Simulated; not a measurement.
# AlPN (quartet): inputs that go wrong

2 inputs are run for AlPN (quartet) as typed; the log has to tell whether the result can be used and what must change.

Program: an electronic-structure code, Gaussian basis. Level of theory: the settings change from run to run. These are calculated values, not measurements.

43 further runs of the same task are left out: 17 for a known fault of the program, 10 that didn't finish, 16 set aside as unsound or not needed.

### Step 1. The system

The geometry is a PBE0/def2-TZVP stationary point (not a proven minimum).

3 atoms, charge 0, spin multiplicity 4.

Atoms are counted from 1 here; the program's logs count them from 0.

Bond lengths: Al1–P2 2.360 Å, Al1–N3 1.763 Å, P2–N3 1.687 Å. Angles: P2–Al1–N3 45.5°, Al1–P2–N3 48.2°, Al1–N3–P2 86.3°.

Coordinates:

```xyz
3
AlNP
Al    0.0000    0.2534    1.2543
P     0.0000    0.2372   -1.1054
N     0.0000   -1.0127    0.0282
```

### Step 2. Input 1

in.yaml

```yaml
crystal:
  periodic: [false, false, false]
  atoms:
    - {symbol: Al, position_ang: [0.000000, 0.253448, 1.254324]}
    - {symbol: P, position_ang: [0.000000, 0.237157, -1.105408]}
    - {symbol: N, position_ang: [0.000000, -1.012664, 0.028204]}
basis:
  gaussian: {orbitals: cc-pVDZ}
magnetization: {spin_polarized: false, initial_magnetization: 3}
hamiltonian: {pseudopotentials: {relativity: scalar}}
correlation: {method: sc_nevpt2, electrons: valence, active_space: {window: {electrons: 5, orbitals: 4}}}
output: {forces: true}
```

Launch:

```bash
$ dft run in.yaml --threads 1 --pin off --events-out ev --progress --plain --max-ram 2393MiB
```

The program printed:

```text
Functional definition: HF
  name "HF"
  cite "Fock, Z. Phys. 61, 126 (1930) doi:10.1007/BF01340294"
  parent pbe
  exchange = exact_x
  correlation = 0
510 factors; integrals over basis functions are off by at most 9.7e-4 eV
mean field evaluation 1: about -17361.8908 eV, gradient 3.1e1 eV
mean field evaluation 2: about -17361.8985 eV, gradient 3.1e1 eV
mean field evaluation 4: about -17365.0032 eV, gradient 4.5e0 eV
mean field evaluation 8: about -17365.1602 eV, gradient 2.5e-1 eV
mean field evaluation 16: about -17361.8714 eV, gradient 2.0e1 eV
mean field evaluation 32: about -17365.1636 eV, gradient 4.7e-6 eV
mean field evaluation 64: about -17364.4995 eV, gradient 7.6e0 eV
mean field -17365.16362401 eV, -638.1579926518 hartree, gradient 2.5e-6 eV, S^2 3.750000; 9 other end points of the search recorded, 0 dependent functions left out
reference -17365.16362401 eV, -638.1579926518 hartree; 19, 16 occupied and 31, 34 virtual orbitals, 510 factors
state -17365.16362401 eV, -638.1579926518 hartree
state -17365.16362401 eV, -638.1579926518 hartree; corrected -17373.74976981 eV, -638.4735276900 hartree
WARN: 1 active orbitals are nearly empty or full. The corrections depend on them more than the energy does, and are more stable in an active space without them
the calculation of the forces begins
Error: an active orbital is full or empty, and SC-NEVPT2 has no forces then: leave it out of the active space
```

Run time: 4.7 s. Hardware: 1 thread of Arm Neoverse V1, shared host.

**Diagnosis.** The run stopped with an error. It says: «an active orbital is full or empty, and SC-NEVPT2 has no forces then: leave it out of the active space». Cure: drop the forces, or choose an active space whose orbitals are all partly filled.

### Step 3. Input 2

in.yaml

```yaml
crystal:
  periodic: [false, false, false]
  atoms:
    - {symbol: Al, position_ang: [0.000000, 0.253448, 1.254324]}
    - {symbol: P, position_ang: [0.000000, 0.237157, -1.105408]}
    - {symbol: N, position_ang: [0.000000, -1.012664, 0.028204]}
basis:
  gaussian: {orbitals: cc-pVDZ}
magnetization: {spin_polarized: false, initial_magnetization: 3}
hamiltonian: {xc: {name: r2SCAN}}
correlation: {method: sc_nevpt2, electrons: outside_noble_gas}
scf: {lower_state_search: off}
```

Same command.

The program printed:

```text
Error: this correlation method needs an active space: name one as the reference
```

It took 0.03 s on 1 thread of Arm Neoverse V1, shared host.

**Diagnosis.** The run was refused. This method needs an active space and has none. Fix: add an active_space block.

### Step 4. How the runs ended

| input | level | ended | cause | time |
| --- | --- | --- | --- | --- |
| 1 | NEVPT2(5,4)/cc-pVDZ | stopped by an error | an active orbital is full or empty, and SC-NEVPT2 has no forces then: leave it out of the active space | 4.7 s |
| 2 | 'sc_nevpt2'/cc-pVDZ | refused | this method needs an active space and has none | 0.03 s |

1 stopped by an error, 1 refused.
